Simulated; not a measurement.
## SiOs: computed property card

SiOs:
```xyz
8
Lattice="4.7428 0.0000 0.0000 0.0000 4.7428 0.0000 0.0000 0.0000 4.7428" Properties=species:S:1:pos:R:3 pbc="T T T"
Si     0.7747     1.5967     3.1462
Si     1.5967     3.1462     0.7747
Si     3.1462     0.7747     1.5967
Si     3.9681     3.9681     3.9681
Os     4.1457     2.9685     1.7743
Os     2.9685     1.7743     4.1457
Os     1.7743     4.1457     2.9685
Os     0.5971     0.5971     0.5971
```

Space group P2_13 (No. 198); conventional cell a = b = c = 4.743 Å, α = β = γ = 90.00°.

Method: DFT-PBEsol with PAW potentials. The cell and atoms are relaxed at this level. Other levels are named where they apply.

**Cell and energy**

| Property | Result |
|---|---|
| Volume per atom | 13.34 Å³ |
| Density | 13.59 g/cm³ |
| Formation energy from the elements (no fitted shifts) | -0.41 eV/atom |

**Electronic structure**

| Quantity | Value |
|---|---|
| Band gap | 0.49 eV (indirect) |
| Valence-band maximum | on the Γ–X line, 54 % of the way from Γ |
| Conduction-band minimum | off the standard path, at k = (0.000, -0.094, 0.391) in fractions of the reciprocal vectors |
| Smallest direct gap on the standard path | 0.56 eV |
| Electron effective mass | 0.68, 3.3, 3.5 mₑ (principal values) |
| Hole effective mass | 0.67, 2.2, 4.8 mₑ (principal values) |
| HSE06 gap on the PBEsol cell | 1.14 eV |
| Gap with spin–orbit coupling | 0.19 eV |

**Mechanics**

| Item | Result |
|---|---|
| Bulk modulus (Birch–Murnaghan fit) | 233 GPa |
| Pressure derivative B′ | 5.2 |
| Elastic constants (relaxed ions, GPa) | C11 = 276, C12 = 209, C44 = 159 |
| Mechanical stability | stable (all eigenvalues of C positive) |
| Hill bulk and shear moduli | 231 and 86.1 GPa |
| Young's modulus | 230 GPa |
| Poisson's ratio | 0.33 |
| Debye temperature from the elastic constants | 354 K |
| Piezoelectric stress constants (proper, relaxed ions, C/m²) | e14 = e25 = e36 = 1.39 |

**Dielectric response**

| Quantity | Value |
|---|---|
| Electronic dielectric constant ε∞ (DFPT) | 25.2 |
| Static dielectric constant ε0 (ions relaxed, cell fixed) | 38.3 |
| Born charges (a third of the trace) | Si +4.30, Os -4.30 e |

**Phonons**

| Property | Result |
|---|---|
| Highest zone-centre frequency (without LO–TO term) | 474 cm^-1 |
| Zone-centre stability | no imaginary mode at Γ |
| Dynamical stability on the path | stable (no imaginary branch) |
| Zero-point energy | 47.6 meV/atom |
| Vibrational entropy at 300 K | 25.5 J/(K·mol of atoms) |

Measured values beside these (the calculation is for a static lattice, so differences also hold thermal and zero-point effects unless the basis says static lattice):

| quantity | measured | PBEsol | basis and source |
|---|---|---|---|
| ΔH_f (eV/atom) | -0.41 | -0.41 | room temperature; 298 K; as given in Amanda Wang, Ryan Kingsbury, Matthew McDermott et al., Scientific Reports (2021), doi:10.1038/s41598-021-94550-5 |

The workflow started from a Materials Project entry (that database holds measured and hypothetical structures alike); the Crystallography Open Database files this formula in space group No. 198, but the cells were not matched. Whether it is the stable phase at ambient conditions was not checked. The cell was relaxed with PBEsol under the symmetry of its start. No spin polarisation was allowed. Signs of piezoelectric constants follow the polarity of the cell as given. The references are the lowest solids computed at this level, not always the standard phases. Scalar-relativistic: spin–orbit coupling is off unless named, which matters more the heavier the elements.

Potentials: the later of the program's two PAW sets.
